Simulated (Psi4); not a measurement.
# C2H3N (isocyanomethane), step by step, part 2 of 2

Psi4 1.11.

**3. Vibrational wavenumbers at B97-3c/def2-mTZVP (density fitting) (run 2)**

Input file job.dat:

```
memory 1600 mb

molecule molecule1 {
  0 1
  C      0.799239    -1.721069     0.883135
  N      0.351076    -0.759014     0.389174
  C     -0.186683     0.401899    -0.206226
  H     -1.132179     0.168756    -0.689889
  H      0.502938     0.792278    -0.950734
  H     -0.356667     1.164024     0.550434
  symmetry c1
}

set globals {
  t                          400.0
  rotational_symmetry_number 3
}

E, wfn = frequencies('b97-3c', return_wfn=True)
print_variables()
```

Launch:

```bash
$ psi4 job.dat job.out -n 1
```

job.out:

```text
Psi4 1.11 release

         ----------------------------------------------------------
                                   FINDIF
         ----------------------------------------------------------

  Using finite-differences of gradients to determine vibrational frequencies and
  normal modes. Resulting frequencies are only valid at stationary points.
    Generating geometries for use with 3-point formula.
    Displacement size will be 5.00e-03.
    Number of atoms is 6.
    Number of irreps is 1.
    Number of SALCs is 15.
    Translations projected? 1. Rotations projected? 0.
    Index of SALCs per irrep:
      1 :  0  1  2  3  4  5  6  7  8  9  10  11  12  13  14
    Number of SALCs per irrep:
      Irrep 1: 15
    Number of geometries (including reference) is 31.
    Number of displacements per irrep:
      Irrep 1: 30
 31 displacements needed ...

  //>>>>>>>>>>>>>>>>>>>>>>>>>>>>>>>>>>>//
  //    FiniteDifference Computations  //
  //<<<<<<<<<<<<<<<<<<<<<<<<<<<<<<<<<<<//

    -----------------------------------------------------------------------
                               Psi4 1.11 release

    h
    h
    h

    -----------------------------------------------------------------------

    Memory:     1.5 GiB
    Threads:    1
                ecpint, einsums, f̶o̶r̶t̶e̶, gauxc, gcp, g̶d̶m̶a̶, geometric, g̶p̶u̶_̶d̶f̶c̶c̶,
                i̶n̶t̶e̶g̶r̶a̶t̶o̶r̶x̶x̶, i̶p̶i̶, libefp, m̶d̶i̶, m̶p̶2̶d̶, m̶r̶c̶c̶, ooo,
                o̶p̶e̶n̶f̶e̶r̶m̶i̶o̶n̶p̶s̶i̶4̶, pcmsolver, p̶s̶i̶4̶f̶o̶c̶k̶c̶i̶, p̶s̶i̶x̶a̶s̶,
                p̶y̶e̶i̶n̶s̶u̶m̶s̶, r̶e̶s̶p̶, s̶i̶m̶i̶n̶t̶, s̶n̶s̶m̶p̶2̶,
                v̶2̶r̶d̶m̶_̶c̶a̶s̶s̶c̶f̶

gradient() will perform analytic gradient computation.

   => Loading Basis Set <=

    Name: DEF2-MTZVP
    Role: ORBITAL
    Keyword: BASIS

   => B973C: Empirical Dispersion <=

        s6 =       1.000000
        s8 =       1.500000
        a1 =       0.370000
        a2 =       4.100000
        s9 =       1.000000

         ---------------------------------------------------------
                                   SCF
                              RKS Reference
                        1 Threads,   1525 MiB Core
         ---------------------------------------------------------

  ==> Geometry <==

    Molecular point group: c1
    Full point group: C1

    Geometry (in Bohr), charge = 0, multiplicity = 1:

       Center              X                  Y                   Z               Mass
    ------------   -----------------  -----------------  -----------------  -----------------
         C            0.991087683958    -2.132287793181     1.094325949781    12.000000000000
         N            0.144182354394    -0.314267325553     0.160874943124    14.003074004430
         C           -0.872034877106     1.879540299930    -0.964267991974    12.000000000000
         H           -2.658763369822     1.438963881863    -1.878258598991     1.007825032230
         H            0.431159943259     2.617249695060    -2.371184210186     1.007825032230
         H           -1.193258082816     3.319747823295     0.465612178115     1.007825032230

  Running in c1 symmetry.

  Rotational constants: A =      5.34317  B =      0.33805  C =      0.33805 [cm^-1]
  Rotational constants: A = 160184.25064  B =  10134.43565  C =  10134.40703 [MHz]
  Nuclear repulsion =   60.225090154589488

  Charge       = 0
  Multiplicity = 1
  Electrons    = 22
  Nalpha       = 11
  Nbeta        = 11

  ==> Algorithm <==

  SCF Algorithm Type is DF.
  DIIS enabled.
  MOM disabled.
  Fractional occupation disabled.
  Guess Type is SAD.
  Energy threshold   = 1.00e-08
  Density threshold  = 1.00e-08
  Integral threshold = 1.00e-12

  ==> Primary Basis <==

  Basis Set: DEF2-MTZVP
    Blend: DEF2-MTZVP
    Number of shells: 36
    Number of basis functions: 66
    Number of Cartesian functions: 69
    Spherical Harmonics?: true
    Max angular momentum: 2

  ==> DFT Potential <==

   => LibXC <=

    Version 7.1.2

   => Composite Functional: B973C <=

    Deriv               =              1
    GGA                 =           TRUE
    Meta                =          FALSE

    Exchange Hybrid     =          FALSE
    MP2 Hybrid          =          FALSE

   => Exchange-Correlation Functionals <=

   => LibXC Density Thresholds  <==

    XC_GGA_XC_B97_3C:  1.00E-14

   => Molecular Quadrature <=

    Radial Scheme          =       TREUTLER
    Pruning Scheme         =           NONE
    Nuclear Scheme         =       TREUTLER

    Blocking Scheme        =         OCTREE
    BS radius alpha        =              1
    Pruning alpha          =              1
    Radial Points          =             75
    Spherical Points       =            302
    Total Points           =         130246
    Total Blocks           =           1046
    Max Points             =            256
    Max Functions          =             65
    Weights Tolerance      =       1.00E-15

   => Loading Basis Set <=

    Name: (DEF2-MTZVP AUX)
    Role: JKFIT
    Keyword: DF_BASIS_SCF

  ==> Integral Setup <==

  DFHelper Memory: AOs need 0.011 GiB; user supplied 0.894 GiB.
  SCF_SUBTYPE=INCORE selected. In-core MEM_DF algorithm will be used.
  Using in-core AOs.

  ==> MemDFJK: Density-Fitted J/K Matrices <==

    J tasked:                   Yes
    K tasked:                    No
    wK tasked:                   No
    Memory [MiB]:               915
    Algorithm:                 Core
    Schwarz Cutoff:           1E-12
    Mask sparsity (%):       0.5510
    Fitting Condition:        1E-10

   => Auxiliary Basis Set <=

[... 39 lines left out ...]
   @DF-RKS iter   9:  -132.64607783698480   -1.20171e-08   1.95631e-07 DIIS
[... 136 lines left out ...]
    Weights Tolerance      =       1.00E-15
[... 118 lines left out ...]
    Final Occupation by Irrep:
[... 177 lines left out ...]
   @DF-RKS iter   1:  -132.35219155649710   -2.79219e-01   1.19800e-02 DIIS/ADIIS
[... 29 lines left out ...]
    Two-Electron Energy =                 122.6783348499892270
[... 169 lines left out ...]
   @DF-RKS iter   5:  -132.64593488602637   -4.06694e-03   2.65521e-04 DIIS/ADIIS
[... 29 lines left out ...]
    Total Energy =                       -132.6460765372986259
[... 169 lines left out ...]
   @DF-RKS iter   9:  -132.64607699506263   -1.20363e-08   1.94546e-07 DIIS
[... 86 lines left out ...]
    Weights Tolerance      =       1.00E-15
[... 118 lines left out ...]
    Final Occupation by Irrep:
[... 177 lines left out ...]
   @DF-RKS iter   1:  -132.35219620582157   -2.79260e-01   1.19799e-02 DIIS/ADIIS
[... 29 lines left out ...]
    Two-Electron Energy =                 122.6776308445908228
[... 169 lines left out ...]
   @DF-RKS iter   5:  -132.64593716185183   -4.07910e-03   2.64169e-04 DIIS/ADIIS
[... 29 lines left out ...]
    Total Energy =                       -132.6460772845348686
[... 169 lines left out ...]
   @DF-RKS iter   9:  -132.64607791284183   -1.20145e-08   1.95188e-07 DIIS
[... 86 lines left out ...]
    Weights Tolerance      =       1.00E-15
[... 118 lines left out ...]
    Final Occupation by Irrep:
[... 177 lines left out ...]
   @DF-RKS iter   1:  -132.35191423746770   -2.78150e-01   1.19869e-02 DIIS/ADIIS
[... 29 lines left out ...]
    Two-Electron Energy =                 122.6904382290802999
[... 169 lines left out ...]
   @DF-RKS iter   5:  -132.64593731834017   -4.07949e-03   2.64214e-04 DIIS/ADIIS
[... 29 lines left out ...]
    Total Energy =                       -132.6460774917347578
[... 153 lines left out ...]
   @DF-RKS iter  10:  -132.64607767821593   -8.19114e-11   3.28829e-08 DIIS
[... 163 lines left out ...]
    Weights Tolerance      =       1.00E-15
[... 46 lines left out ...]
  @DF-RKS Final Energy:  -132.64607547329939
[... 172 lines left out ...]
   @DF-RKS iter   2:  -131.86413311888867    4.88006e-01   1.87506e-02 DIIS/ADIIS
[... 29 lines left out ...]
    DFT Exchange-Correlation Energy =     -18.6709571487332440
[... 169 lines left out ...]
   @DF-RKS iter   6:  -132.64605256232025   -1.16231e-04   1.09280e-04 DIIS/ADIIS
[... 43 lines left out ...]
 Dipole X            :          1.1069492           -1.6972682           -0.5903190
[... 155 lines left out ...]
   @DF-RKS iter  10:  -132.64607625488037   -8.23945e-11   3.41096e-08 DIIS
[... 127 lines left out ...]
   @DF-RKS iter   9:  -132.64607685527088   -1.20185e-08   1.95464e-07 DIIS
[... 86 lines left out ...]
    Weights Tolerance      =       1.00E-15
[... 118 lines left out ...]
    Final Occupation by Irrep:
[... 177 lines left out ...]
   @DF-RKS iter   1:  -132.35219630254304   -2.78990e-01   1.19790e-02 DIIS/ADIIS
[... 29 lines left out ...]
    Two-Electron Energy =                 122.6817776662145150
[... 169 lines left out ...]
   @DF-RKS iter   5:  -132.64593692781867   -4.07250e-03   2.63654e-04 DIIS/ADIIS
[... 29 lines left out ...]
    Total Energy =                       -132.6460764737487352
[... 169 lines left out ...]
   @DF-RKS iter   9:  -132.64607665822268   -1.20149e-08   1.95753e-07 DIIS
[... 86 lines left out ...]
    Weights Tolerance      =       1.00E-15
[... 118 lines left out ...]
    Final Occupation by Irrep:
[... 177 lines left out ...]
   @DF-RKS iter   1:  -132.35217961004145   -2.78925e-01   1.19795e-02 DIIS/ADIIS
[... 29 lines left out ...]
    Two-Electron Energy =                 122.6829404375831132
[... 169 lines left out ...]
   @DF-RKS iter   5:  -132.64593679405951   -4.07355e-03   2.63667e-04 DIIS/ADIIS
[... 29 lines left out ...]
    Total Energy =                       -132.6460763556540599
[... 169 lines left out ...]
   @DF-RKS iter   9:  -132.64607534580992   -1.20192e-08   1.95415e-07 DIIS
[... 86 lines left out ...]
    Weights Tolerance      =       1.00E-15
[... 137 lines left out ...]
    Final Occupation by Irrep:
[... 202 lines left out ...]
    Translational S                         38.522 [cal/(mol K)]      161.177 [J/(mol K)]       0.06138900 [mEh/K] (mol. weight = 41.0265 [u], P = 101325.00 [Pa])
[... 13 lines left out ...]
  Constant pressure heat capacity, Cp
    Electronic Cp                            0.000 [cal/(mol K)]        0.000 [J/(mol K)]       0.00000000 [mEh/K]
    Translational Cp                         4.968 [cal/(mol K)]       20.786 [J/(mol K)]       0.00791703 [mEh/K]
    Rotational Cp                            2.981 [cal/(mol K)]       12.472 [J/(mol K)]       0.00475022 [mEh/K]
    Vibrational Cp                           6.522 [cal/(mol K)]       27.288 [J/(mol K)]       0.01039352 [mEh/K]
  Total Cp                                  14.471 [cal/(mol K)]       60.546 [J/(mol K)]       0.02306076 [mEh/K]
  Correction Cp                              0.000 [cal/(mol K)]        0.000 [J/(mol K)]       0.00000000 [mEh/K]

  ==> Thermochemistry Energy Analysis <==

  Raw electronic energy, E_e
  Total E_e, Electronic energy at well bottom                                          -132.64607784 [Eh]

  Zero-point vibrational energy, ZPVE = Sum_i omega_i / 2,  E_0 = E_e + ZPVE
    Vibrational ZPVE                        28.022 [kcal/mol]      117.242 [kJ/mol]       0.04465516 [Eh]        9800.675 [cm^-1]
  Correction ZPVE to E_e                    28.022 [kcal/mol]      117.242 [kJ/mol]       0.04465516 [Eh]        9800.675 [cm^-1]
  Total E_0, Enthalpy at 0 [K]                                                         -132.60142268 [Eh]
  *** Absolute enthalpy, not an enthalpy of formation ***

  Thermal (internal) energy, E (includes ZPVE and finite-temperature corrections)
    Electronic contrib to E beyond E_e       0.000 [kcal/mol]        0.000 [kJ/mol]       0.00000000 [Eh]
    Translational contrib to E               1.192 [kcal/mol]        4.989 [kJ/mol]       0.00190009 [Eh]
    Rotational contrib to E                  1.192 [kcal/mol]        4.989 [kJ/mol]       0.00190009 [Eh]
    Vibrational contrib to E                29.223 [kcal/mol]      122.270 [kJ/mol]       0.04657024 [Eh]
  Correction E                              31.608 [kcal/mol]      132.247 [kJ/mol]       0.05037041 [Eh]
  Total E, Thermal (internal) energy at  400.00 [K]                                    -132.59570743 [Eh]

  Enthalpy, H_trans = E_trans + k_B * T = E_trans + P * V
    Electronic contrib to H beyond E_e       0.000 [kcal/mol]        0.000 [kJ/mol]       0.00000000 [Eh]
    Translational contrib to H               1.987 [kcal/mol]        8.314 [kJ/mol]       0.00316681 [Eh]
    Rotational contrib to H                  1.192 [kcal/mol]        4.989 [kJ/mol]       0.00190009 [Eh]
    Vibrational contrib to H                29.223 [kcal/mol]      122.270 [kJ/mol]       0.04657024 [Eh]
  Correction H                              32.403 [kcal/mol]      135.573 [kJ/mol]       0.05163713 [Eh]
  Total H, Enthalpy at  400.00 [K]                                                     -132.59444070 [Eh]
  *** Absolute enthalpy, not an enthalpy of formation ***

  Gibbs free energy, G = H - T * S
    Electronic contrib to G beyond E_e       0.000 [kcal/mol]        0.000 [kJ/mol]       0.00000000 [Eh]
    Translational contrib to G             -13.422 [kcal/mol]      -56.156 [kJ/mol]      -0.02138879 [Eh]
    Rotational contrib to G                 -6.488 [kcal/mol]      -27.145 [kJ/mol]      -0.01033890 [Eh]
    Vibrational contrib to G                27.211 [kcal/mol]      113.853 [kJ/mol]       0.04336418 [Eh]
  Correction G                               7.302 [kcal/mol]       30.552 [kJ/mol]       0.01163650 [Eh]
  Total G, Gibbs energy at  400.00 [K]                                                 -132.63444134 [Eh]
  *** Absolute Gibbs energy, not a free energy of formation ***

  Variable Map:
  ----------------------------------------------------------------------------
  "B973C DISPERSION CORRECTION ENERGY" =>      -0.007020867819
  "CURRENT ENERGY"                     =>    -132.646077837069
  "CURRENT REFERENCE ENERGY"           =>    -132.646077837069
  "DD SOLVATION ENERGY"                =>       0.000000000000
  "DFT FUNCTIONAL TOTAL ENERGY"        =>    -132.622193927550
  "DFT TOTAL ENERGY"                   =>    -132.646077837069
  "DFT VV10 ENERGY"                    =>       0.000000000000
  "DFT XC ENERGY"                      =>     -18.671166232508
  "DISPERSION CORRECTION ENERGY"       =>      -0.007020867819
  "ENTHALPY"                           =>    -132.594440703654
  "ENTHALPY CORRECTION"                =>       0.051637133415
  "FINDIF NUMBER"                      =>      31.000000000000
  "GIBBS FREE ENERGY"                  =>    -132.634441340418
  "GIBBS FREE ENERGY CORRECTION"       =>       0.011636496651
  "GRID ELECTRONS ALPHA"               =>      10.999999132473
  "GRID ELECTRONS BETA"                =>      10.999999132473
  "GRID ELECTRONS TOTAL"               =>      21.999998264947
  "NUCLEAR REPULSION ENERGY"           =>      60.225090154589
  "ONE-ELECTRON ENERGY"                =>    -296.861295446136
  "PCM POLARIZATION ENERGY"            =>       0.000000000000
  "PE ENERGY"                          =>       0.000000000000
  "SCF ITERATION ENERGY"               =>    -132.646077837069
  "SCF ITERATIONS"                     =>      11.000000000000
  "SCF TOTAL ENERGY"                   =>    -132.646077837069
  "THERMAL ENERGY"                     =>    -132.595707427851
  "THERMAL ENERGY CORRECTION"          =>       0.050370409219
  "TWO-ELECTRON ENERGY"                =>     122.685177596504
  "ZERO K ENTHALPY"                    =>    -132.601422678333
  "ZPVE"                               =>       0.044655158736

  Array Variable Map:
  ----------------------------------------------------------------------------
  "-D GRADIENT"                        =>       0.005463898901 ... 0.003575183728 6 by 3
  "B97-3C DIPOLE GRADIENT"             =>      -0.097616055469 ... -0.021158462576 18 by 3
  "B97-3C TOTAL GRADIENT"              =>       0.000098152478 ... -0.000000714820 6 by 3
  "B97-3C TOTAL HESSIAN"               =>       0.165655418920 ... 0.192684728653 18 by 18
  "B973C DISPERSION CORRECTION GRADIENT" =>       0.000282885075 ... 0.000001195281 6 by 3
  "CURRENT DIPOLE"                     =>      -0.590467737860 ... -0.652837381157 1 by 3
  "CURRENT DIPOLE GRADIENT"            =>      -0.097616055469 ... -0.021158462576 18 by 3
  "CURRENT GRADIENT"                   =>       0.000098152478 ... -0.000000714820 6 by 3
  "CURRENT HESSIAN"                    =>       0.165655418920 ... 0.192684728653 18 by 18
  "DFT TOTAL GRADIENT"                 =>       0.000098152478 ... -0.000000714820 6 by 3
  "DISPERSION CORRECTION GRADIENT"     =>       0.000282885075 ... 0.000001195281 6 by 3
  "SCF DIPOLE"                         =>      -0.590467737860 ... -0.652837381157 1 by 3
  "SCF TOTAL ENERGIES"                 =>    -132.073342643830 ... -132.646077837069 1 by 12
  "SCF TOTAL GRADIENT"                 =>       0.000098152478 ... -0.000000714820 6 by 3

    Psi4 run time: 0:01:26.95

[set-up sections that repeat, and orbital energies of the middle runs, are left out above]
```

Standard output:

```text
Warning: used thermodynamics relations inappropriate for low-frequency modes: ['268.2098' '278.7307']
```

Wall time 88 s (1 thread of Intel Xeon 6975P-C (Granite Rapids), shared host); peak memory 0.47 GiB.

**4. Summary of results**

What follows sums up all 2 parts.

| quantity | value |
| --- | --- |
| run 1, B97-3c/def2-mTZVP: total energy at the end | -132.64608 Eh |
| run 1, B97-3c/def2-mTZVP: dipole moment | 3.93 D |
| run 1, B97-3c/def2-mTZVP: HOMO energy | -7.12 eV |
| run 1, B97-3c/def2-mTZVP: LUMO energy | -0.32 eV |
| run 1, B97-3c/def2-mTZVP: HOMO–LUMO gap | 6.80 eV |
| run 2, B97-3c/def2-mTZVP: lowest harmonic wavenumber | 268 cm⁻¹ |
| run 2, B97-3c/def2-mTZVP: highest harmonic wavenumber | 3090 cm⁻¹ |
| run 2, B97-3c/def2-mTZVP: zero-point energy | 117.2 kJ/mol |
| run 2, B97-3c/def2-mTZVP: ideal-gas entropy at 400 K (symmetry number 3 as used) | 62.8 cal/(mol K) |

**Reading.** The optimisation (run 1, B97-3c/def2-mTZVP) took 4 steps and changed the energy by -0.012 eV. The measured dipole moment is 3.85 D (NIST CCCBDB); the computed value is 0.08 D (2.1 %) too high. All 12 modes (run 2, B97-3c/def2-mTZVP) are real, so the shape is a minimum at this level.
